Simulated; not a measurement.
# SiN (quartet): correlated methods under varied settings at distance Si1–N2 = 2.033 Å

Aim: run SiN (quartet) at one geometry under a spread of methods and options, and see what each costs and gives.

Program: an electronic-structure code, Gaussian basis. Level of theory: the settings change from run to run. These are calculated values, not measurements.

23 further runs of the same task are left out: 1 for a known fault of the program, 19 that didn't finish, 3 set aside as unsound or not needed.

## 1. What is computed

The geometry derives from a PBE0/def2-TZVP stationary point (not a proven minimum). One bond is set to the value named and the two fragments are kept rigid.

2 atoms, charge 0, spin multiplicity 4.

Atoms are counted from 1 here; the program's logs count them from 0.

Bond lengths: Si1–N2 2.033 Å.

## 2. MRCISD+Q(relaxed)(3,5)/6-31G

Contents of in.yaml:

```yaml
crystal:
  periodic: [false, false, false]
  atoms:
    - {symbol: Si, position_ang: [0.000000, 0.000000, 0.000000]}
    - {symbol: N, position_ang: [0.000000, 0.000000, 2.033000]}
basis:
  gaussian: {orbitals: 6-31G}
magnetization: {spin_polarized: false, initial_magnetization: 3}
correlation: {method: fic_mrcisd_q_relaxed, electrons: valence, active_space: {window: {electrons: 3, orbitals: 5}}}
```

On the command line:

```console
$ dft run in.yaml --threads 1 --pin off --events-out ev --progress --plain --max-ram 2393MiB
```

The log of the run:

```text
Functional definition: HF
  name "HF"
  cite "Fock, Z. Phys. 61, 126 (1930) doi:10.1007/BF01340294"
  parent pbe
  exchange = exact_x
  correlation = 0
272 factors; integrals over basis functions are off by at most 1.3e-4 eV
mean field evaluation 1: about -9335.5124 eV, gradient 1.3e1 eV
mean field evaluation 2: about -9335.5675 eV, gradient 1.3e1 eV
mean field evaluation 4: about -9336.9657 eV, gradient 3.1e0 eV
mean field evaluation 8: about -9337.1783 eV, gradient 7.0e-1 eV
mean field evaluation 16: about -9337.1941 eV, gradient 2.1e-6 eV
mean field evaluation 32: about -9337.3288 eV, gradient 9.4e-1 eV
mean field evaluation 64: about -9338.2339 eV, gradient 4.5e0 eV
mean field evaluation 96: about -9333.9476 eV, gradient 1.6e1 eV
mean field evaluation 128: about -9332.2568 eV, gradient 1.7e1 eV
mean field evaluation 160: about -9337.5473 eV, gradient 5.5e-2 eV
mean field evaluation 192: about -9336.9119 eV, gradient 3.0e0 eV
mean field evaluation 224: about -9338.6069 eV, gradient 9.0e-6 eV
mean field -9338.60692388 eV, -343.1874745173 hartree, gradient 9.0e-6 eV, S^2 3.750000; 14 other end points of the search recorded, 0 dependent functions left out
reference -9338.60692388 eV, -343.1874745173 hartree; 12, 9 occupied and 10, 13 virtual orbitals, 272 factors
state -9338.73282248 eV, -343.1921012057 hartree
contracted CI cycle   1: correlation 0.00000000 eV, 0.0000000000 hartree, residual 1.16e1 eV
contracted CI cycle   2: correlation -2.41674040 eV, -0.0888135714 hartree, residual 2.89e0 eV
contracted CI cycle   3: correlation -2.63017578 eV, -0.0966571770 hartree, residual 1.18e0 eV
contracted CI cycle   4: correlation -2.66936776 eV, -0.0980974558 hartree, residual 4.97e-1 eV
contracted CI cycle   5: correlation -2.67617845 eV, -0.0983477440 hartree, residual 2.07e-1 eV
contracted CI cycle   6: correlation -2.67739881 eV, -0.0983925913 hartree, residual 1.06e-1 eV
contracted CI cycle   7: correlation -2.67779242 eV, -0.0984070563 hartree, residual 5.74e-2 eV
contracted CI cycle   8: correlation -2.67789788 eV, -0.0984109318 hartree, residual 2.64e-2 eV
contracted CI cycle   9: correlation -2.67791880 eV, -0.0984117006 hartree, residual 1.15e-2 eV
contracted CI cycle  10: correlation -2.67792287 eV, -0.0984118503 hartree, residual 5.84e-3 eV
contracted CI cycle  11: correlation -2.67792403 eV, -0.0984118930 hartree, residual 3.63e-3 eV
contracted CI cycle  12: correlation -2.67792447 eV, -0.0984119090 hartree, residual 2.10e-3 eV
contracted CI cycle  13: correlation -2.67792462 eV, -0.0984119145 hartree, residual 1.05e-3 eV
state -9338.73282248 eV, -343.1921012057 hartree; corrected -9341.63296821 eV, -343.2986795956 hartree
Total energy: -9341.63296821 eV, -343.2986795956 hartree
```

Wall time 1.1 s (1 thread of Arm Neoverse V1, shared host).

From the report: 6 determinants; active occupations 1.00, 1.00, 1.00, 0.00, 0.00.

## 3. MRCISD+Q(3,7)/6-31G

Contents of in.yaml:

```yaml
crystal:
  periodic: [false, false, false]
  atoms:
    - {symbol: Si, position_ang: [0.000000, 0.000000, 0.000000]}
    - {symbol: N, position_ang: [0.000000, 0.000000, 2.033000]}
basis:
  gaussian: {orbitals: 6-31G}
magnetization: {spin_polarized: false, initial_magnetization: 3}
correlation: {method: fic_mrcisd_q, electrons: all, active_space: {window: {electrons: 3, orbitals: 7}, states: [{multiplicity: 4, weights: [1, 0.5, 1]}], root: 0}}
scf: {lower_state_search: light}
```

Same command.

The log of the run:

```text
Functional definition: HF
  name "HF"
  cite "Fock, Z. Phys. 61, 126 (1930) doi:10.1007/BF01340294"
  parent pbe
  exchange = exact_x
  correlation = 0
456 factors; integrals over basis functions are off by at most 4.6e-8 eV
mean field evaluation 1: about -9335.5092 eV, gradient 1.3e1 eV
mean field evaluation 2: about -9335.5671 eV, gradient 1.3e1 eV
mean field evaluation 4: about -9336.9654 eV, gradient 3.1e0 eV
mean field evaluation 8: about -9337.1784 eV, gradient 6.9e-1 eV
mean field evaluation 16: about -9337.1942 eV, gradient 1.9e-6 eV
mean field evaluation 32: about -9338.6070 eV, gradient 2.7e-2 eV
mean field evaluation 64: about -9336.8024 eV, gradient 8.8e0 eV
mean field evaluation 96: about -9337.1599 eV, gradient 6.5e-1 eV
mean field evaluation 128: about -9338.5146 eV, gradient 1.2e0 eV
mean field evaluation 160: about -9338.0803 eV, gradient 7.5e0 eV
mean field evaluation 192: about -9337.1936 eV, gradient 8.1e-2 eV
mean field -9338.60700704 eV, -343.1874775734 hartree, gradient 9.1e-6 eV, S^2 3.750000; 14 other end points of the search recorded, 0 dependent functions left out
reference -9338.60700704 eV, -343.1874775734 hartree; 12, 9 occupied and 10, 13 virtual orbitals, 456 factors
state -9338.71862790 eV, -343.1915795644 hartree
state -9338.71756432 eV, -343.1915404788 hartree
state -9335.03465866 eV, -343.0561961922 hartree
contracted CI cycle   1: correlation 0.00000000 eV, 0.0000000000 hartree, residual 1.33e1 eV
contracted CI cycle   2: correlation -2.53829392 eV, -0.0932805810 hartree, residual 2.79e0 eV
contracted CI cycle   3: correlation -2.74208446 eV, -0.1007697452 hartree, residual 1.08e0 eV
contracted CI cycle   4: correlation -2.76913103 eV, -0.1017636885 hartree, residual 3.89e-1 eV
contracted CI cycle   5: correlation -2.77289022 eV, -0.1019018360 hartree, residual 1.47e-1 eV
contracted CI cycle   6: correlation -2.77333810 eV, -0.1019182954 hartree, residual 5.13e-2 eV
contracted CI cycle   7: correlation -2.77340389 eV, -0.1019207130 hartree, residual 1.82e-2 eV
contracted CI cycle   8: correlation -2.77341070 eV, -0.1019209635 hartree, residual 6.56e-3 eV
contracted CI cycle   9: correlation -2.77341165 eV, -0.1019209981 hartree, residual 2.53e-3 eV
contracted CI cycle  10: correlation -2.77341181 eV, -0.1019210040 hartree, residual 1.05e-3 eV
state -9338.71862790 eV, -343.1915795644 hartree; corrected -9341.71035346 eV, -343.3015234509 hartree
contracted CI cycle   1: correlation 0.00000000 eV, 0.0000000000 hartree, residual 1.33e1 eV
contracted CI cycle   2: correlation -2.53891869 eV, -0.0933035410 hartree, residual 2.80e0 eV
contracted CI cycle   3: correlation -2.74282510 eV, -0.1007969634 hartree, residual 1.08e0 eV
contracted CI cycle   4: correlation -2.76997094 eV, -0.1017945544 hartree, residual 3.90e-1 eV
contracted CI cycle   5: correlation -2.77375355 eV, -0.1019335630 hartree, residual 1.47e-1 eV
contracted CI cycle   6: correlation -2.77420468 eV, -0.1019501417 hartree, residual 5.14e-2 eV
contracted CI cycle   7: correlation -2.77427072 eV, -0.1019525683 hartree, residual 1.82e-2 eV
contracted CI cycle   8: correlation -2.77427753 eV, -0.1019528189 hartree, residual 6.56e-3 eV
contracted CI cycle   9: correlation -2.77427848 eV, -0.1019528535 hartree, residual 2.53e-3 eV
contracted CI cycle  10: correlation -2.77427863 eV, -0.1019528594 hartree, residual 1.05e-3 eV
state -9338.71756432 eV, -343.1915404788 hartree; corrected -9341.71029359 eV, -343.3015212507 hartree
contracted CI cycle   1: correlation 0.00000000 eV, 0.0000000000 hartree, residual 1.36e1 eV
contracted CI cycle   2: correlation -2.80592989 eV, -0.1031160215 hartree, residual 3.02e0 eV
contracted CI cycle   3: correlation -3.04460795 eV, -0.1118872786 hartree, residual 1.07e0 eV
contracted CI cycle   4: correlation -3.06926091 eV, -0.1127932582 hartree, residual 3.56e-1 eV
contracted CI cycle   5: correlation -3.07332782 eV, -0.1129427140 hartree, residual 2.11e-1 eV
contracted CI cycle   6: correlation -3.07580749 eV, -0.1130338405 hartree, residual 2.29e-1 eV
contracted CI cycle   7: correlation -3.07963602 eV, -0.1131745362 hartree, residual 2.85e-1 eV
contracted CI cycle   8: correlation -3.08420046 eV, -0.1133422765 hartree, residual 2.79e-1 eV
contracted CI cycle   9: correlation -3.08630078 eV, -0.1134194615 hartree, residual 1.18e-1 eV
contracted CI cycle  10: correlation -3.08666069 eV, -0.1134326883 hartree, residual 5.35e-2 eV
contracted CI cycle  11: correlation -3.08673618 eV, -0.1134354624 hartree, residual 2.67e-2 eV
contracted CI cycle  12: correlation -3.08675308 eV, -0.1134360833 hartree, residual 1.15e-2 eV
contracted CI cycle  13: correlation -3.08675632 eV, -0.1134362026 hartree, residual 5.60e-3 eV
contracted CI cycle  14: correlation -3.08675728 eV, -0.1134362376 hartree, residual 2.95e-3 eV
contracted CI cycle  15: correlation -3.08675748 eV, -0.1134362449 hartree, residual 1.23e-3 eV
state -9335.03465866 eV, -343.0561961922 hartree; corrected -9338.60696155 eV, -343.1874759018 hartree
Total energy: -9341.71035346 eV, -343.3015234509 hartree
```

Run time: 3.5 s. Hardware: 1 thread of Arm Neoverse V1, shared host.

From the report: 10 determinants; active occupations (of the averaged states) 0.99, 0.99, 0.40, 0.40, 0.20, 0.00, 0.00.

## 4. MRCISD+Q(relaxed)(7,8)/6-31G

Contents of in.yaml:

```yaml
crystal:
  periodic: [false, false, false]
  atoms:
    - {symbol: Si, position_ang: [0.000000, 0.000000, 0.000000]}
    - {symbol: N, position_ang: [0.000000, 0.000000, 2.033000]}
basis:
  gaussian: {orbitals: 6-31G}
magnetization: {spin_polarized: false, initial_magnetization: 3}
correlation: {method: fic_mrcisd_q_relaxed, electrons: valence, active_space: {window: {electrons: 7, orbitals: 8}, states: [{multiplicity: 4, weights: [1, 1]}]}}
```

The command is unchanged.

The log of the run:

```text
Functional definition: HF
  name "HF"
  cite "Fock, Z. Phys. 61, 126 (1930) doi:10.1007/BF01340294"
  parent pbe
  exchange = exact_x
  correlation = 0
456 factors; integrals over basis functions are off by at most 4.6e-8 eV
mean field evaluation 1: about -9335.5092 eV, gradient 1.3e1 eV
mean field evaluation 2: about -9335.5671 eV, gradient 1.3e1 eV
mean field evaluation 4: about -9336.9654 eV, gradient 3.1e0 eV
mean field evaluation 8: about -9337.1784 eV, gradient 6.9e-1 eV
mean field evaluation 16: about -9337.1942 eV, gradient 1.9e-6 eV
mean field evaluation 32: about -9338.6070 eV, gradient 2.7e-2 eV
mean field evaluation 64: about -9336.8024 eV, gradient 8.8e0 eV
mean field evaluation 96: about -9337.1599 eV, gradient 6.5e-1 eV
mean field evaluation 128: about -9338.5146 eV, gradient 1.2e0 eV
mean field evaluation 160: about -9338.0803 eV, gradient 7.5e0 eV
mean field evaluation 192: about -9337.1936 eV, gradient 8.1e-2 eV
mean field -9338.60700704 eV, -343.1874775734 hartree, gradient 9.1e-6 eV, S^2 3.750000; 14 other end points of the search recorded, 0 dependent functions left out
reference -9338.60700704 eV, -343.1874775734 hartree; 12, 9 occupied and 10, 13 virtual orbitals, 456 factors
state -9340.01090970 eV, -343.2390700446 hartree
state -9339.97692835 eV, -343.2378212533 hartree
contracted CI cycle   1: correlation -0.00000000 eV, -0.0000000000 hartree, residual 9.49e0 eV
contracted CI cycle   2: correlation -1.46453238 eV, -0.0538205724 hartree, residual 2.13e0 eV
contracted CI cycle   3: correlation -1.54124240 eV, -0.0566396134 hartree, residual 8.56e-1 eV
contracted CI cycle   4: correlation -1.55531057 eV, -0.0571566091 hartree, residual 3.03e-1 eV
contracted CI cycle   5: correlation -1.55695169 eV, -0.0572169192 hartree, residual 1.67e-1 eV
contracted CI cycle   6: correlation -1.55754025 eV, -0.0572385486 hartree, residual 7.52e-2 eV
contracted CI cycle   7: correlation -1.55767600 eV, -0.0572435371 hartree, residual 4.34e-2 eV
contracted CI cycle   8: correlation -1.55771996 eV, -0.0572451528 hartree, residual 2.12e-2 eV
contracted CI cycle   9: correlation -1.55772994 eV, -0.0572455195 hartree, residual 9.80e-3 eV
contracted CI cycle  10: correlation -1.55773192 eV, -0.0572455922 hartree, residual 5.05e-3 eV
contracted CI cycle  11: correlation -1.55773245 eV, -0.0572456117 hartree, residual 2.71e-3 eV
contracted CI cycle  12: correlation -1.55773263 eV, -0.0572456184 hartree, residual 1.57e-3 eV
contracted CI cycle  13: correlation -1.55773270 eV, -0.0572456208 hartree, residual 8.91e-4 eV
state -9340.01090970 eV, -343.2390700446 hartree; corrected -9341.62079244 eV, -343.2982321441 hartree
contracted CI cycle   1: correlation 0.00000000 eV, 0.0000000000 hartree, residual 9.59e0 eV
contracted CI cycle   2: correlation -1.48926728 eV, -0.0547295631 hartree, residual 2.16e0 eV
contracted CI cycle   3: correlation -1.56809762 eV, -0.0576265247 hartree, residual 9.02e-1 eV
contracted CI cycle   4: correlation -1.58358127 eV, -0.0581955384 hartree, residual 3.43e-1 eV
contracted CI cycle   5: correlation -1.58582774 eV, -0.0582780947 hartree, residual 1.89e-1 eV
contracted CI cycle   6: correlation -1.58662962 eV, -0.0583075632 hartree, residual 8.16e-2 eV
contracted CI cycle   7: correlation -1.58679326 eV, -0.0583135767 hartree, residual 4.40e-2 eV
contracted CI cycle   8: correlation -1.58683700 eV, -0.0583151842 hartree, residual 2.06e-2 eV
contracted CI cycle   9: correlation -1.58684680 eV, -0.0583155443 hartree, residual 9.17e-3 eV
contracted CI cycle  10: correlation -1.58684883 eV, -0.0583156187 hartree, residual 4.66e-3 eV
contracted CI cycle  11: correlation -1.58684937 eV, -0.0583156389 hartree, residual 2.65e-3 eV
contracted CI cycle  12: correlation -1.58684954 eV, -0.0583156451 hartree, residual 1.69e-3 eV
contracted CI cycle  13: correlation -1.58684961 eV, -0.0583156475 hartree, residual 8.48e-4 eV
state -9339.97692835 eV, -343.2378212533 hartree; corrected -9341.61743612 eV, -343.2981088017 hartree
state -9339.93625656 eV, -343.2363265923 hartree
state -9339.93625656 eV, -343.2363265923 hartree
contracted CI cycle   1: correlation -0.00000000 eV, -0.0000000000 hartree, residual 8.79e0 eV
contracted CI cycle   2: correlation -1.45571534 eV, -0.0534965520 hartree, residual 2.54e0 eV
contracted CI cycle   3: correlation -1.57654186 eV, -0.0579368446 hartree, residual 1.20e0 eV
contracted CI cycle   4: correlation -1.61155679 eV, -0.0592236197 hartree, residual 5.42e-1 eV
contracted CI cycle   5: correlation -1.61798619 eV, -0.0594598957 hartree, residual 2.43e-1 eV
contracted CI cycle   6: correlation -1.61916545 eV, -0.0595032326 hartree, residual 8.99e-2 eV
contracted CI cycle   7: correlation -1.61932508 eV, -0.0595090991 hartree, residual 4.64e-2 eV
contracted CI cycle   8: correlation -1.61936981 eV, -0.0595107428 hartree, residual 2.32e-2 eV
contracted CI cycle   9: correlation -1.61938384 eV, -0.0595112584 hartree, residual 1.24e-2 eV
contracted CI cycle  10: correlation -1.61938797 eV, -0.0595114102 hartree, residual 6.83e-3 eV
contracted CI cycle  11: correlation -1.61938924 eV, -0.0595114568 hartree, residual 3.55e-3 eV
contracted CI cycle  12: correlation -1.61938954 eV, -0.0595114680 hartree, residual 1.94e-3 eV
contracted CI cycle  13: correlation -1.61938963 eV, -0.0595114713 hartree, residual 9.63e-4 eV
contracted CI cycle   1: correlation 0.00000000 eV, 0.0000000000 hartree, residual 8.79e0 eV
contracted CI cycle   2: correlation -1.45571534 eV, -0.0534965521 hartree, residual 2.54e0 eV
contracted CI cycle   3: correlation -1.57654186 eV, -0.0579368447 hartree, residual 1.20e0 eV
contracted CI cycle   4: correlation -1.61155679 eV, -0.0592236197 hartree, residual 5.42e-1 eV
contracted CI cycle   5: correlation -1.61798619 eV, -0.0594598957 hartree, residual 2.43e-1 eV
contracted CI cycle   6: correlation -1.61916545 eV, -0.0595032326 hartree, residual 8.99e-2 eV
contracted CI cycle   7: correlation -1.61932508 eV, -0.0595090992 hartree, residual 4.64e-2 eV
contracted CI cycle   8: correlation -1.61936981 eV, -0.0595107428 hartree, residual 2.32e-2 eV
contracted CI cycle   9: correlation -1.61938384 eV, -0.0595112584 hartree, residual 1.24e-2 eV
contracted CI cycle  10: correlation -1.61938797 eV, -0.0595114102 hartree, residual 6.83e-3 eV
contracted CI cycle  11: correlation -1.61938924 eV, -0.0595114568 hartree, residual 3.55e-3 eV
contracted CI cycle  12: correlation -1.61938954 eV, -0.0595114680 hartree, residual 1.94e-3 eV
contracted CI cycle  13: correlation -1.61938963 eV, -0.0595114714 hartree, residual 9.63e-4 eV
state -9339.93625656 eV, -343.2363265923 hartree; corrected -9341.63112353 eV, -343.2986118047 hartree
state -9339.93625656 eV, -343.2363265923 hartree; corrected -9341.63112353 eV, -343.2986118047 hartree
state -9339.93625656 eV, -343.2363265923 hartree; corrected -9341.63112353 eV, -343.2986118047 hartree
state -9339.93625656 eV, -343.2363265923 hartree; corrected -9341.63112353 eV, -343.2986118047 hartree
state -9339.94023705 eV, -343.2364728727 hartree
state -9339.91722098 eV, -343.2356270477 hartree
contracted CI cycle   1: correlation -0.00000000 eV, -0.0000000000 hartree, residual 9.60e0 eV
contracted CI cycle   2: correlation -1.51246043 eV, -0.0555818955 hartree, residual 2.20e0 eV
contracted CI cycle   3: correlation -1.60221131 eV, -0.0588801796 hartree, residual 9.54e-1 eV
contracted CI cycle   4: correlation -1.62106530 eV, -0.0595730509 hartree, residual 3.98e-1 eV
contracted CI cycle   5: correlation -1.62410316 eV, -0.0596846903 hartree, residual 2.27e-1 eV
contracted CI cycle   6: correlation -1.62526507 eV, -0.0597273895 hartree, residual 1.08e-1 eV
contracted CI cycle   7: correlation -1.62549506 eV, -0.0597358418 hartree, residual 5.07e-2 eV
contracted CI cycle   8: correlation -1.62554513 eV, -0.0597376817 hartree, residual 2.20e-2 eV
contracted CI cycle   9: correlation -1.62555407 eV, -0.0597380103 hartree, residual 1.03e-2 eV
contracted CI cycle  10: correlation -1.62555594 eV, -0.0597380789 hartree, residual 4.57e-3 eV
contracted CI cycle  11: correlation -1.62555639 eV, -0.0597380954 hartree, residual 1.84e-3 eV
contracted CI cycle  12: correlation -1.62555647 eV, -0.0597380983 hartree, residual 7.48e-4 eV
state -9339.94023705 eV, -343.2364728727 hartree; corrected -9341.62524120 eV, -343.2983956330 hartree
contracted CI cycle   1: correlation 0.00000000 eV, 0.0000000000 hartree, residual 9.64e0 eV
contracted CI cycle   2: correlation -1.59593017 eV, -0.0586493519 hartree, residual 2.10e0 eV
contracted CI cycle   3: correlation -1.69293553 eV, -0.0622142332 hartree, residual 1.04e0 eV
contracted CI cycle   4: correlation -1.71445845 eV, -0.0630051860 hartree, residual 6.42e-1 eV
contracted CI cycle   5: correlation -1.72427907 eV, -0.0633660869 hartree, residual 3.58e-1 eV
contracted CI cycle   6: correlation -1.72844123 eV, -0.0635190437 hartree, residual 2.27e-1 eV
contracted CI cycle   7: correlation -1.72950699 eV, -0.0635582097 hartree, residual 1.30e-1 eV
contracted CI cycle   8: correlation -1.72986603 eV, -0.0635714041 hartree, residual 8.10e-2 eV
contracted CI cycle   9: correlation -1.73002125 eV, -0.0635771084 hartree, residual 4.42e-2 eV
contracted CI cycle  10: correlation -1.73006389 eV, -0.0635786753 hartree, residual 2.42e-2 eV
contracted CI cycle  11: correlation -1.73007858 eV, -0.0635792150 hartree, residual 1.32e-2 eV
contracted CI cycle  12: correlation -1.73008207 eV, -0.0635793433 hartree, residual 7.56e-3 eV
contracted CI cycle  13: correlation -1.73008329 eV, -0.0635793881 hartree, residual 4.03e-3 eV
contracted CI cycle  14: correlation -1.73008367 eV, -0.0635794023 hartree, residual 2.13e-3 eV
contracted CI cycle  15: correlation -1.73008378 eV, -0.0635794061 hartree, residual 1.32e-3 eV
state -9339.91722098 eV, -343.2356270477 hartree; corrected -9341.72461157 eV, -343.3020474267 hartree
state -9339.94023705 eV, -343.2364728727 hartree; corrected -9341.62524120 eV, -343.2983956330 hartree
state -9339.91722098 eV, -343.2356270477 hartree; corrected -9341.72461157 eV, -343.3020474267 hartree
the orbitals are reached from a further start. From the first start the search ends at -9339.99388751 eV, -343.2384444907 hartree
WARN: the results are in doubt because another end's mean lies 0.065 eV lower, and its corrected mean 0.056 eV higher
Total energy: -9341.67492638 eV, -343.3002215298 hartree
In doubt: another end's mean lies 0.065 eV lower, and its corrected mean 0.056 eV higher
```

It took 24 s on 1 thread of Arm Neoverse V1, shared host.

From the report: 778 determinants; active occupations (of the averaged states) 1.95, 1.47, 1.19, 1.16, 0.81, 0.36, 0.06, 0.01. Mind the lines of doubt at the end of the log.

## 5. The runs in one table

 † marks a result that the program doubts.

| level | correlated | functions | energy (eV) | time |
| --- | --- | --- | --- | --- |
| MRCISD+Q(relaxed)(3,5)/6-31G | valence | 22 | -9341.6330 | 1.1 s |
| MRCISD+Q(3,7)/6-31G (lowest root of an average) | all | 22 | -9341.7104 | 3.5 s |
| MRCISD+Q(relaxed)(7,8)/6-31G (mean of several states) † | valence | 22 | -9341.6749 | 24 s |

## 6. What came out

```
quantity                                                          value
    runs                                                              3
quickest                            MRCISD+Q(relaxed)(3,5)/6-31G, 1.1 s
 slowest  MRCISD+Q(relaxed)(7,8)/6-31G (mean of several states) †, 24 s
```

**Reading.** Total energies in different bases, with other cores or another treatment of relativity can't be set against each other. MRCISD+Q(relaxed)(7,8)/6-31G (mean of several states) † took 22 times as long as MRCISD+Q(relaxed)(3,5)/6-31G; the jobs differ in more than the method.
